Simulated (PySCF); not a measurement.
PySCF input (TPSSh/def2-TZVPD):

```python
from pyscf import gto, scf, dft

mol = gto.M(
    atom='''
    Br    0.00000000    0.00000000    0.00000000
    ''',
    basis='def2-tzvpd',
    charge=0,
    spin=1,
    symmetry='D2h',
    verbose=4,
)

mf = dft.UKS(mol, xc='tpssh').density_fit(auxbasis='def2-universal-jkfit')
mf.grids.level = 3
mf.conv_tol = 1e-9
mf.max_cycle = 100
mf.max_memory = 1500
mf.kernel()
if not mf.converged:
    mf = mf.newton()
    mf.kernel(mf.make_rdm1())
mf.analyze()
```

Output:

```
PySCF version 2.14.0

[INPUT] verbose = 4
[INPUT] num. atoms = 1
[INPUT] num. electrons = 35
[INPUT] charge = 0
[INPUT] spin (= nelec alpha-beta = 2S) = 1
[INPUT] symmetry D2h subgroup None
[INPUT] Mole.unit = angstrom
[INPUT] Symbol           X                Y                Z      unit          X                Y                Z       unit  Magmom
[INPUT]  1 Br     0.000000000000   0.000000000000   0.000000000000 AA    0.000000000000   0.000000000000   0.000000000000 Bohr   0.0

nuclear repulsion = 0
point group symmetry = SO3, use subgroup D2h
symmetry origin: [0. 0. 0.]
symmetry axis x: [1. 0. 0.]
symmetry axis y: [0. 1. 0.]
symmetry axis z: [0. 0. 1.]
num. orbitals of irrep Ag = 17
num. orbitals of irrep B1g = 5
num. orbitals of irrep B2g = 5
num. orbitals of irrep B3g = 5
num. orbitals of irrep Au = 1
num. orbitals of irrep B1u = 8
num. orbitals of irrep B2u = 8
num. orbitals of irrep B3u = 8
number of shells = 19
number of NR pGTOs = 112
number of NR cGTOs = 57
basis = def2-tzvpd
ecp = {}

******** <class 'pyscf.df.df_jk.DFSymAdaptedUKS'> ********
method = DFSymAdaptedUKS
initial guess = minao
damping factor = 0
level_shift factor = 0
DIIS = <class 'pyscf.scf.diis.CDIIS'>
diis_start_cycle = 1
diis_space = 8
diis_damp = 0
SCF conv_tol = 1e-09
SCF conv_tol_grad = None
SCF max_cycles = 100
direct_scf = False
number electrons alpha = 18  beta = 17
XC library pyscf.dft.libxc version 7.1.2
    S. Lehtola, C. Steigemann, M. J. T. Oliveira, and M. A. L. Marques,  SoftwareX 7, 1–5 (2018)
XC functionals = tpssh
    V. N. Staroverov, G. E. Scuseria, J. Tao, and J. P. Perdew,  J. Chem. Phys. 119, 12129 (2003)
radial grids:
    Treutler-Ahlrichs [JCP 102, 346 (1995); DOI:10.1063/1.469408] (M4) radial grids

becke partition: Becke, JCP 88, 2547 (1988); DOI:10.1063/1.454033
pruning grids: <function nwchem_prune>
grids dens level: 3
symmetrized grids: D2h
atomic radii adjust function: <function treutler_atomic_radii_adjust>
small_rho_cutoff = 0
Freeze 0 electrons in irreps []
[...]
beta  HOMO (B2u) = -0.298003191530141  LUMO (B3u) = -0.244524444940529
  HOMO = -0.29800319153  LUMO = -0.244524444941  gap/eV = 1.45523
Extra cycle  E= -2574.02356937207  delta_E= -2.73e-12  |g|= 1.77e-07  |ddm|= 1.43e-06
converged SCF energy = -2574.02356937207  <S^2> = 0.75304547  2S+1 = 2.0030432
**** SCF Summaries ****
Total Energy =                       -2574.023569372074689
Nuclear Repulsion Energy =               0.000000000000000
One-electron Energy =                -3580.900705544890116
Two-electron Energy =                 1006.877136172815540
Two-electron Coulomb Energy =         1098.060873987437617
DFT Exchange-Correlation Energy =      -91.183737814622077
HOMO-LUMO gap [eV] =                     1.455230817315692
Wave-function symmetry = B3u
alpha occupancy for each irrep:     Ag  B1g  B2g  B3g   Au  B1u  B2u  B3u
                                     6    1    1    1    0    3    3    3
beta  occupancy for each irrep:     Ag  B1g  B2g  B3g   Au  B1u  B2u  B3u
                                     6    1    1    1    0    3    3    2
**** MO energy ****
alpha MO #1 (Ag #1), energy= -482.595542731 occ= 1
alpha MO #2 (Ag #2), energy= -62.308123272929 occ= 1
alpha MO #3 (B3u #1), energy= -56.0980372618695 occ= 1
alpha MO #4 (B1u #1), energy= -56.0903141019445 occ= 1
alpha MO #5 (B2u #1), energy= -56.0903141019445 occ= 1
alpha MO #6 (Ag #3), energy= -8.65523356237943 occ= 1
alpha MO #7 (B3u #2), energy= -6.48410579323082 occ= 1
alpha MO #8 (B1u #2), energy= -6.46237528901909 occ= 1
alpha MO #9 (B2u #2), energy= -6.4623752890191 occ= 1
alpha MO #10 (Ag #4), energy= -2.60530369763048 occ= 1
alpha MO #11 (B1g #1), energy= -2.59990489135705 occ= 1
alpha MO #12 (B2g #1), energy= -2.59990489135704 occ= 1
alpha MO #13 (Ag #5), energy= -2.5836696767876 occ= 1
alpha MO #14 (B3g #1), energy= -2.58366967678665 occ= 1
alpha MO #15 (Ag #6), energy= -0.774169292868819 occ= 1
alpha MO #16 (B3u #3), energy= -0.362243346565069 occ= 1
alpha MO #17 (B1u #3), energy= -0.31190355476186 occ= 1
alpha MO #18 (B2u #3), energy= -0.311903554761857 occ= 1
alpha MO #19 (Ag #7), energy= 0.0306803965133433 occ= 0
alpha MO #20 (B3u #4), energy= 0.0356449026232666 occ= 0
alpha MO #21 (B1u #4), energy= 0.0411024083463556 occ= 0
alpha MO #22 (B2u #4), energy= 0.0411024083463558 occ= 0
alpha MO #23 (Ag #8), energy= 0.11214376107653 occ= 0
alpha MO #24 (B1g #2), energy= 0.1151440388338 occ= 0
alpha MO #25 (B2g #2), energy= 0.1151440388338 occ= 0
alpha MO #26 (Ag #9), energy= 0.126604364114026 occ= 0
alpha MO #27 (B3g #2), energy= 0.126604364039831 occ= 0
alpha MO #28 (B3u #5), energy= 0.319273413648684 occ= 0
alpha MO #29 (B1u #5), energy= 0.338642194549894 occ= 0
alpha MO #30 (B2u #5), energy= 0.338642194549872 occ= 0
alpha MO #31 (Ag #10), energy= 0.399189269824112 occ= 0
alpha MO #32 (B1g #3), energy= 0.405762033009816 occ= 0
alpha MO #33 (B2g #3), energy= 0.405762033009825 occ= 0
alpha MO #34 (Ag #11), energy= 0.429422950937339 occ= 0
alpha MO #35 (B3g #3), energy= 0.42942295094455 occ= 0
alpha MO #36 (Ag #12), energy= 0.712274507510394 occ= 0
alpha MO #37 (Ag #13), energy= 1.43344654611082 occ= 0
alpha MO #38 (B1g #4), energy= 1.44209393817969 occ= 0
alpha MO #39 (B2g #4), energy= 1.44209393817972 occ= 0
alpha MO #40 (B3u #6), energy= 1.444041062485 occ= 0
alpha MO #41 (B1u #6), energy= 1.4497711354698 occ= 0
alpha MO #42 (B2u #6), energy= 1.4497711354698 occ= 0
alpha MO #43 (Au #1), energy= 1.46778753405398 occ= 0
alpha MO #44 (B3u #7), energy= 1.46778753399854 occ= 0
alpha MO #45 (Ag #14), energy= 1.47214652234545 occ= 0
alpha MO #46 (B3g #4), energy= 1.47214652230813 occ= 0
alpha MO #47 (B1u #7), energy= 1.49939196031562 occ= 0
alpha MO #48 (B2u #7), energy= 1.49939196031562 occ= 0
alpha MO #49 (B3u #8), energy= 1.59429852537312 occ= 0
alpha MO #50 (B1u #8), energy= 1.63050049659382 occ= 0
alpha MO #51 (B2u #8), energy= 1.6305004965938 occ= 0
alpha MO #52 (Ag #15), energy= 4.0708191123989 occ= 0
alpha MO #53 (B1g #5), energy= 4.08002987824357 occ= 0
alpha MO #54 (B2g #5), energy= 4.08002987824354 occ= 0
alpha MO #55 (Ag #16), energy= 4.10830568509437 occ= 0
alpha MO #56 (B3g #5), energy= 4.10830568507701 occ= 0
alpha MO #57 (Ag #17), energy= 7.11260425769684 occ= 0
beta  MO #1 (Ag #1), energy= -482.593175058297 occ= 1
beta  MO #2 (Ag #2), energy= -62.3072953539009 occ= 1
beta  MO #3 (B3u #1), energy= -56.0933859346278 occ= 1
beta  MO #4 (B1u #1), energy= -56.089518801603 occ= 1
beta  MO #5 (B2u #1), energy= -56.089518801603 occ= 1
beta  MO #6 (Ag #3), energy= -8.65181612100366 occ= 1
beta  MO #7 (B3u #2), energy= -6.47486098783828 occ= 1
beta  MO #8 (B1u #2), energy= -6.4608820735715 occ= 1
beta  MO #9 (B2u #2), energy= -6.46088207357151 occ= 1
beta  MO #10 (Ag #4), energy= -2.59700580826422 occ= 1
beta  MO #11 (B1g #1), energy= -2.59370468781592 occ= 1
beta  MO #12 (B2g #1), energy= -2.5937046878159 occ= 1
beta  MO #13 (Ag #5), energy= -2.58274707246565 occ= 1
beta  MO #14 (B3g #1), energy= -2.58274707247172 occ= 1
beta  MO #15 (Ag #6), energy= -0.729397818477937 occ= 1
beta  MO #16 (B1u #3), energy= -0.298003191530147 occ= 1
beta  MO #17 (B2u #3), energy= -0.298003191530141 occ= 1
beta  MO #18 (B3u #3), energy= -0.244524444940529 occ= 0
beta  MO #19 (Ag #7), energy= 0.0384782602306073 occ= 0
beta  MO #20 (B1u #4), energy= 0.0423304336638801 occ= 0
beta  MO #21 (B2u #4), energy= 0.0423304336638808 occ= 0
beta  MO #22 (B3u #4), energy= 0.0452339066719274 occ= 0
beta  MO #23 (B3g #2), energy= 0.128154939186753 occ= 0
beta  MO #24 (Ag #8), energy= 0.12815494209562 occ= 0
beta  MO #25 (B1g #2), energy= 0.129372199847443 occ= 0
beta  MO #26 (B2g #2), energy= 0.129372199847446 occ= 0
beta  MO #27 (Ag #9), energy= 0.133065480321356 occ= 0
beta  MO #28 (B1u #5), energy= 0.343013719002025 occ= 0
beta  MO #29 (B2u #5), energy= 0.343013719002018 occ= 0
beta  MO #30 (B3u #5), energy= 0.344208432523239 occ= 0
beta  MO #31 (B3g #3), energy= 0.432457382311695 occ= 0
beta  MO #32 (Ag #10), energy= 0.432457385733226 occ= 0
beta  MO #33 (B1g #3), energy= 0.437710679416856 occ= 0
beta  MO #34 (B2g #3), energy= 0.437710679416868 occ= 0
beta  MO #35 (Ag #11), energy= 0.445531686079608 occ= 0
beta  MO #36 (Ag #12), energy= 0.730389396647222 occ= 0
beta  MO #37 (B1g #4), energy= 1.47637730679349 occ= 0
beta  MO #38 (B2g #4), energy= 1.47637730679353 occ= 0
beta  MO #39 (B3g #4), energy= 1.47773152631681 occ= 0
beta  MO #40 (Ag #13), energy= 1.47773152766729 occ= 0
beta  MO #41 (Ag #14), energy= 1.47866955977545 occ= 0
beta  MO #42 (Au #1), energy= 1.49882415746179 occ= 0
beta  MO #43 (B3u #6), energy= 1.49882416070855 occ= 0
beta  MO #44 (B1u #6), energy= 1.50195719442837 occ= 0
beta  MO #45 (B2u #6), energy= 1.50195719442837 occ= 0
[...]
```
